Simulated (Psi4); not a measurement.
# CHFO (formyl fluoride): a chain of runs

Wanted: a geometry optimisation (TPSS-D3(BJ)/aug-cc-pVDZ), then vibrational wavenumbers, then the energy (SCS-MP2/aug-cc-pVDZ) of CHFO (formyl fluoride). 

The results are computed with Psi4 1.11.

**What was measured.**

From NIST CCCBDB, for the gas: dipole moment 2.02 D.

How close the calculation comes is told below.

## (1) The structure to begin with

The species is CHFO (4 atoms), meant as a singlet with charge 0. As SMILES, `O=CF`. All atoms were displaced at random from a relaxed shape. The run starts from this shape.

Bond lengths: O1–C2 1.139 Å, C2–F3 1.376 Å, C2–H4 0.989 Å. Angles: O1–C2–F3 119.8°, O1–C2–H4 135.1°, F3–C2–H4 102.3°.

## (2) A structure relaxation at TPSS-D3(BJ)/aug-cc-pVDZ (density fitting) (run 1)

Input file chfo.xyz:

```xyz
4
CHFO
O     -0.874955     0.168657     0.776285
C     -0.003674     0.142221     0.042529
F      0.636344    -1.047920    -0.216038
H      0.296284     0.710232    -0.709742
```

Input file job.py:

```python
import psi4

psi4.set_memory(1600000000)
psi4.set_num_threads(1)
psi4.core.set_output_file('chfo.out', False)

with open('chfo.xyz') as f:
    atoms = ''.join(f.readlines()[2:])
m = psi4.geometry('0 1\n' + atoms + 'symmetry c1')

psi4.set_options(dict(reference='rks', geom_maxiter=60))

E, wfn = psi4.optimize('tpss-d3bj2b/aug-cc-pVDZ', return_wfn=True)
print(f'tpss-d3bj2b/aug-cc-pVDZ energy: {E:.10f} Eh')
m.save_xyz_file('final.xyz', False)
```

The run is started by

```bash
$ python job.py
```

chfo.out:

```text
[...]
  Running in c1 symmetry.
[...]
  Nuclear repulsion =   68.471293889347692
[...]
  Multiplicity = 1
[...]
  Nalpha       = 12
  Nbeta        = 12
[...]
    Number of basis functions: 78
[...]
   @DF-RKS iter   1:  -213.66074998178541   -1.70695e-01   7.76966e-03 DIIS/ADIIS
[...]
   @DF-RKS iter   7:  -213.82825203378167   -1.19371e-12   2.26503e-09 DIIS
[...]
  @DF-RKS Final Energy:  -213.82825203378167
   => Energetics <=
    Nuclear Repulsion Energy =             66.2804050643178186
    One-Electron Energy =                -425.4732739171069511
    Two-Electron Energy =                 170.1595009098007836
    DFT Exchange-Correlation Energy =     -24.7934173626734093
    Empirical Dispersion Energy =          -0.0014667281198675
    VV10 Nonlocal Energy =                  0.0000000000000000
    Total Energy =                       -213.8282520337816663
[...]
  -Total Gradient:
     Atom            X                  Y                   Z
    ------   -----------------  -----------------  -----------------
       1       -0.000083435565     0.000081390484     0.000052519876
       2       -0.000021891714     0.000025885610     0.000000972660
       3       -0.000047475306     0.000012043203     0.000046628614
       4        0.000003040213     0.000038507547    -0.000018066828
[...]
    Final optimized geometry and variables:
    Molecular point group: c1
    Full point group: C1
    Geometry (in Angstrom), charge = 0, multiplicity = 1:
    O           -0.848753642292     0.526079530352     0.640992584932
    C           -0.003838469792     0.408264168271    -0.190603516211
    F            0.698164832733    -0.761845308209    -0.370372232612
    H            0.355008757735     1.151069963109    -0.921686253162
[...]
```

The script printed:

```text
Some dependencies such as QCElemental have not yet finished migration to pydantic v2. If issues are encountered please downgrade pydantic or upgrade QCElemental as appropriate
	Previous geometry is closer to target in internal coordinates, so using that one.

	Best geometry has RMS(Delta(q)) = 1.49e-03

	Energy has increased in a minimization.
	Energy ratio indicates iffy step.
	Intrafrag trust radius decreased to   0.25.
Optimizer: Optimization complete!
tpss-d3bj2b/aug-cc-pVDZ energy: -213.8282520338 Eh
```

Run time: 73 s. Hardware: 1 thread of Intel Xeon Platinum 8259CL at 2.50GHz (Skylake/Cascade Lake), shared host; peak memory 0.76 GiB.

Steps, from the record of the run:

```
step  energy from the first frame kept (eV)  largest force (eV/Å)
   0                                 0.0000                5.6883
   1                                -0.5441                1.3423
   2                                -0.5530                0.8663
   3                                -0.5386                1.1061
   4                                -0.5636                0.1077
   5                                -0.5640                0.0237
   6                                -0.5641                0.0066
```

After the run. Bond lengths: O1–C2 1.191 Å, C2–F3 1.376 Å, C2–H4 1.102 Å. Angles: O1–C2–F3 122.5°, O1–C2–H4 128.8°, F3–C2–H4 108.7°.

## (3) The harmonic vibrations at TPSS-D3(BJ)/aug-cc-pVDZ (density fitting) (run 2)

Input file calc.inp:

```
memory 1600 MB

molecule {
  O
  C 1 1.19135
  F 2 1.376328 1 122.4785
  H 2 1.102276 1 128.84434 3 -179.99618
  units angstrom
  symmetry c1
}

set reference rks
set t 600.0
set rotational_symmetry_number 1

e_tot, wfn = frequency("tpss-d3bj/aug-cc-pVDZ", return_wfn=True)
```

The run is started by

```bash
$ psi4 -n 1 calc.inp calc.out
```

calc.out:

```text
[...]
  Running in c1 symmetry.
[...]
  Nuclear repulsion =   66.280423421437746
[...]
  Multiplicity = 1
[...]
  Nalpha       = 12
  Nbeta        = 12
[...]
    Number of basis functions: 78
[...]
   @DF-RKS iter   1:  -213.68217661017090   -2.76210e-01   7.75969e-03 DIIS/ADIIS
[...]
   @DF-RKS iter  11:  -213.82825013695549   -1.33582e-12   4.99768e-09 DIIS
[...]
  @DF-RKS Final Energy:  -213.82825013695549
   => Energetics <=
    Nuclear Repulsion Energy =             66.2848903715494799
    One-Electron Energy =                -425.4816580407273250
    Two-Electron Energy =                 170.1639447984009621
    DFT Exchange-Correlation Energy =     -24.7939605095641404
    Empirical Dispersion Energy =          -0.0014667566144665
    VV10 Nonlocal Energy =                  0.0000000000000000
    Total Energy =                       -213.8282501369554893
[...]
  -Total Gradient:
     Atom            X                  Y                   Z
    ------   -----------------  -----------------  -----------------
       1       -0.000002441447     0.000204115661     0.000017037679
       2        0.000006415937     0.000673425317     0.000664460781
       3       -0.000001655945    -0.000127326826    -0.000065533807
       4       -0.000002277930    -0.000602586716    -0.000796039317
[...]
  ==> Harmonic Vibrational Analysis <==
[...]
  Freq [cm^-1]                 621.1162            990.9572            996.3622
[...]
  IR activ [km/mol]            17.6784              0.4466             255.4513
[...]
  Freq [cm^-1]                1320.6046           1821.0068           3071.6432
[...]
  IR activ [km/mol]             0.2990             263.4945            23.8572
[...]
  Total E_0, Enthalpy at 0 [K]                                                         -213.80815475 [Eh]
[...]
```

Standard output:

```text
Warning: used thermodynamics relations inappropriate for low-frequency modes: ['621.1162']
```

It took 3.4 min on 1 thread of Intel Xeon Platinum 8259CL at 2.50GHz (Skylake/Cascade Lake), shared host; peak memory 0.75 GiB.

## (4) The energy at SCS-MP2/aug-cc-pVDZ (density fitting) (run 3)

Input file chfo.dat:

```
memory 1.6 GB

molecule {
  O     -0.883144     0.217989     0.809890
  C     -0.038229     0.100173    -0.021706
  F      0.663774    -1.069936    -0.201474
  H      0.320618     0.842979    -0.752788
  symmetry c1
}

set freeze_core true

result = energy("scs-mp2/aug-cc-pVDZ")
print_variables()
```

The run is started by

```bash
$ psi4 -i chfo.dat -o chfo.out -n 1
```

chfo.out:

```text
[...]
  Running in c1 symmetry.
[...]
  Nuclear repulsion =   66.280424166273662
[...]
  Multiplicity = 1
[...]
  Nalpha       = 12
  Nbeta        = 12
[...]
    Number of basis functions: 78
[...]
   @RHF iter   1:  -212.68392986834402   -7.65772e-01   6.09853e-03 DIIS/ADIIS
[...]
   @RHF iter  12:  -212.77490155865996   -1.79057e-12   4.44045e-09 DIIS
[...]
  @RHF Final Energy:  -212.77490155865996
   => Energetics <=
    Nuclear Repulsion Energy =             66.2804241662736615
    One-Electron Energy =                -425.2868073574981622
    Two-Electron Energy =                 146.2314816325645097
    Total Energy =                       -212.7749015586599626
[...]
 Multipole Moments:
 ------------------------------------------------------------------------------------
     Multipole            Electronic (a.u.)      Nuclear  (a.u.)        Total (a.u.)
 ------------------------------------------------------------------------------------
 L = 1.  Multiply by 2.5417464519 to convert [e a0] to [Debye]
 Dipole X            :          0.7570126           -0.3298851            0.4271275
 Dipole Y            :         -1.2487626            1.8003105            0.5515479
 Dipole Z            :         -0.2001327           -0.5115805           -0.7117132
 Magnitude           :                                                    0.9965835
[...]
	SCS-MP2 Total Energy (a.u.)        :  -213.29132845049432
	SOS-MP2 Total Energy (a.u.)        :  -213.28218987727550
	SCSN-MP2 Total Energy (a.u.)       :  -213.02919032696991
[...]
	SOS-PI-MP2 Total Energy (a.u.)     :  -213.32121205563055
[...]
	MP2 Total Energy (a.u.)            :  -213.30960559693196
[...]
```

Wall time 5.4 s (1 thread of Intel Xeon Platinum 8259CL at 2.50GHz (Skylake/Cascade Lake), shared host); peak memory 0.34 GiB.

## (5) Outcome

| quantity | value |
| --- | --- |
| run 1, TPSS-D3(BJ)/aug-cc-pVDZ: total energy at the end | -213.82825 Eh |
| run 1, TPSS-D3(BJ)/aug-cc-pVDZ: dipole moment | 2.05 D |
| run 1, TPSS-D3(BJ)/aug-cc-pVDZ: HOMO energy | -8.02 eV |
| run 1, TPSS-D3(BJ)/aug-cc-pVDZ: LUMO energy | -2.31 eV |
| run 1, TPSS-D3(BJ)/aug-cc-pVDZ: HOMO–LUMO gap | 5.72 eV |
| run 1, TPSS-D3(BJ)/aug-cc-pVDZ: dispersion energy | -3.85 kJ/mol |
| run 2, TPSS-D3(BJ)/aug-cc-pVDZ: lowest harmonic wavenumber | 621 cm⁻¹ |
| run 2, TPSS-D3(BJ)/aug-cc-pVDZ: highest harmonic wavenumber | 3072 cm⁻¹ |
| run 2, TPSS-D3(BJ)/aug-cc-pVDZ: zero-point energy | 52.8 kJ/mol |
| run 2, TPSS-D3(BJ)/aug-cc-pVDZ: ideal-gas entropy at 600 K (symmetry number 1 as used) | 67.3 cal/(mol K) |
| run 3, SCS-MP2/aug-cc-pVDZ: total energy | -213.29133 Eh |
| run 3, SCS-MP2/aug-cc-pVDZ: HOMO energy (Hartree–Fock orbitals) | -14.06 eV |
| run 3, SCS-MP2/aug-cc-pVDZ: LUMO energy (Hartree–Fock orbitals) | 0.87 eV |
| run 3, SCS-MP2/aug-cc-pVDZ: HOMO–LUMO gap (Hartree–Fock orbitals) | 14.93 eV |
| run 3, SCS-MP2/aug-cc-pVDZ: correlation energy (3 core orbitals frozen) | -516.4 mEh |

In words: The optimisation (run 1, TPSS-D3(BJ)/aug-cc-pVDZ) took 7 steps and changed the energy by -0.564 eV. All 6 modes (run 2, TPSS-D3(BJ)/aug-cc-pVDZ) are real, so the shape is a minimum at this level. At TPSS-D3(BJ)/aug-cc-pVDZ: The measured dipole moment is 2.02 D (NIST CCCBDB); the computed value is 0.03 D (1.6 %) too high.
